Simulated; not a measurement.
# CH3F (fluoromethane): HF/6-31G(d,p) (density fitting with def2-universal-jkfit, Cartesian functions)

What is the energy difference between two shapes of CH3F (fluoromethane) at HF/6-31G** (density fitting with def2-universal-jkfit, Cartesian functions)? 

The results are computed with an electronic-structure code.

7 further runs of the same task are left out: 1 that didn't finish, 6 set aside as unsound or not needed.

**Measured values to compare with.**

NIST CCCBDB quotes, for the gas: dipole moment 1.85 D.

How close the calculation comes is told below.

**1. The structure to begin with**

CH3F has 5 atoms, charge 0, and is taken as a singlet. SMILES: `CF`. The coordinates come from a PBE0-D4/def2-TZVP relaxation.

Bond lengths: C1–F2 1.376 Å, C1–H3 1.092 Å, C1–H4 1.092 Å, C1–H5 1.092 Å. Angles: F2–C1–H3 109.1°, F2–C1–H4 109.1°, F2–C1–H5 109.1°, H3–C1–H4 109.9°, H3–C1–H5 109.9°, H4–C1–H5 109.9°.

**2. Energy and gradient at HF/6-31G(d,p) (density fitting with def2-universal-jkfit, Cartesian functions)**

run.yaml

```yaml
crystal:
  periodic: [false, false, false]
  atoms:
    - {symbol: C, position_ang: [-0.050700, 0.032900, 0.007800]}
    - {symbol: F, position_ang: [1.094100, -0.710500, -0.168600]}
    - {symbol: H, position_ang: [-0.918700, -0.626900, -0.058000]}
    - {symbol: H, position_ang: [-0.104800, 0.796000, -0.772000]}
    - {symbol: H, position_ang: [-0.019800, 0.508500, 0.990700]}
basis:
  gaussian: {orbitals: 6-31G_st__st_.json, fitting: {mean_field: def2-universal-jkfit}}
hamiltonian: {xc: hf}
output: {forces: true, orbitals: {seedname: orbitals}}
```

The basis set 6-31G** is read from a file made from the Basis Set Exchange's data (not shown).

Command:

```bash
$ dft run run.yaml --threads 1 --pin off --max-ram 2610MiB --events-out events.jsonl --progress --plain --runs-dir runs
```

Output:

```text
Warning: RAYON_NUM_THREADS=1 ignored (pool sized by the plan → 1); use --threads N
Functional definition: HF
  name "HF"
  exchange = exact_x
  correlation = 0
206 factors; integrals over basis functions are off by at most 2.1e-1 eV
mean field evaluation 1: about -3782.6395 eV, gradient 2.0e1 eV
mean field evaluation 2: about -3783.3144 eV, gradient 9.6e0 eV
mean field evaluation 4: about -3783.4546 eV, gradient 2.1e-1 eV
mean field evaluation 8: about -3783.4549 eV, gradient 1.7e-5 eV
mean field -3783.45488005 eV, -139.0394023239 hartree, gradient 1.7e-5 eV, S^2 0.000000; 0 other end points of the search recorded, 0 dependent functions left out
the calculation of the forces begins
reference -3783.45488005 eV, -139.0394023239 hartree; 9, 9 occupied and 36, 36 virtual orbitals, 206 factors
Total energy: -3783.45488005 eV, -139.0394023239 hartree
Atom 0 at    -0.050700     0.032900     0.007800 Å, force     0.099465    -0.060628    -0.015851 eV/Å
Atom 1 at     1.094100    -0.710500    -0.168600 Å, force    -0.431134     0.279971     0.066226 eV/Å
Atom 2 at    -0.918700    -0.626900    -0.058000 Å, force     0.299724     0.210750     0.020149 eV/Å
Atom 3 at    -0.104800     0.796000    -0.772000 Å, force     0.030408    -0.263458     0.259032 eV/Å
Atom 4 at    -0.019800     0.508500     0.990700 Å, force     0.001537    -0.166636    -0.329556 eV/Å
Dipole moment:    -0.351082     0.227966     0.054099 e Å
```

Wall time 0.1 s (1 thread of Intel Xeon 6975P-C (Granite Rapids), shared host).

**3. The distorted shape**

run.yaml

```yaml
crystal:
  periodic: [false, false, false]
  atoms:
    - {symbol: C, position_ang: [-0.130897, 0.178105, 0.086777]}
    - {symbol: F, position_ang: [1.217564, -0.689046, -0.125852]}
    - {symbol: H, position_ang: [-1.176393, -0.609801, -0.071355]}
    - {symbol: H, position_ang: [-0.151477, 0.724059, -0.866130]}
    - {symbol: H, position_ang: [-0.036008, 0.430013, 0.934457]}
basis:
  gaussian: {orbitals: 6-31G_st__st_.json, fitting: {mean_field: def2-universal-jkfit}}
hamiltonian: {xc: hf}
output: {forces: true, orbitals: {seedname: orbitals}}
```

The basis set 6-31G** is read from a file made from the Basis Set Exchange's data (not shown).

Command:

```bash
$ dft run run.yaml --threads 1 --pin off --max-ram 2610MiB --events-out events.jsonl --progress --plain --runs-dir runs
```

Output:

```text
Warning: RAYON_NUM_THREADS=1 ignored (pool sized by the plan → 1); use --threads N
Functional definition: HF
  name "HF"
  exchange = exact_x
  correlation = 0
206 factors; integrals over basis functions are off by at most 3.5e-1 eV
mean field evaluation 1: about -3779.3215 eV, gradient 2.5e1 eV
mean field evaluation 2: about -3780.2736 eV, gradient 1.7e1 eV
mean field evaluation 4: about -3780.6899 eV, gradient 4.1e-1 eV
mean field -3780.69100862 eV, -138.9378319222 hartree, gradient 1.4e-5 eV, S^2 0.000000; 0 other end points of the search recorded, 0 dependent functions left out
the calculation of the forces begins
reference -3780.69100862 eV, -138.9378319222 hartree; 9, 9 occupied and 36, 36 virtual orbitals, 206 factors
Total energy: -3780.69100862 eV, -138.9378319222 hartree
Atom 0 at    -0.130897     0.178105     0.086777 Å, force    -1.126913   -10.081848   -14.851203 eV/Å
Atom 1 at     1.217564    -0.689046    -0.125852 Å, force    -4.217080     2.266251     0.682091 eV/Å
Atom 2 at    -1.176393    -0.609801    -0.071355 Å, force     3.924572     2.378753     0.954031 eV/Å
Atom 3 at    -0.151477     0.724059    -0.866130 Å, force     0.272737     0.714125     1.629030 eV/Å
Atom 4 at    -0.036008     0.430013     0.934457 Å, force     1.146684     4.722719    11.586052 eV/Å
Dipole moment:    -0.531160     0.369081     0.069417 e Å
```

Run time: 0.08 s. Hardware: 1 thread of Intel Xeon 6975P-C (Granite Rapids), shared host.

**4. Outcome**

At HF/6-31G** (density fitting with def2-universal-jkfit, Cartesian functions):

| quantity | value |
| --- | --- |
| first shape: total energy | -139.03940 Eh |
| first shape: dipole moment | 2.03 D |
| first shape: HOMO energy | -14.19 eV |
| first shape: LUMO energy | 6.75 eV |
| first shape: HOMO–LUMO gap | 20.94 eV |
| first shape: largest force on an atom | 0.518 eV/Å |
| distorted shape: total energy | -138.93783 Eh |
| distorted shape: dipole moment | 3.12 D |
| distorted shape: HOMO energy | -13.56 eV |
| distorted shape: LUMO energy | 5.55 eV |
| distorted shape: HOMO–LUMO gap | 19.11 eV |
| distorted shape: largest force on an atom | 17.985 eV/Å |
| energy change with the atoms displaced | 2.764 eV |

What this shows: With the atoms displaced the energy rises by 2.76 eV (267 kJ/mol). The first shape isn't relaxed at this level, so the change isn't measured from a minimum. The largest force (first shape) is 0.52 eV/Å: the shape isn't a stationary point for this species at this level. The measured dipole moment is 1.85 D (NIST CCCBDB); the computed value is 0.18 D (10 %) too high. Mulliken charges (distorted shape) run from -0.48 on F2 to +0.17 on H4.
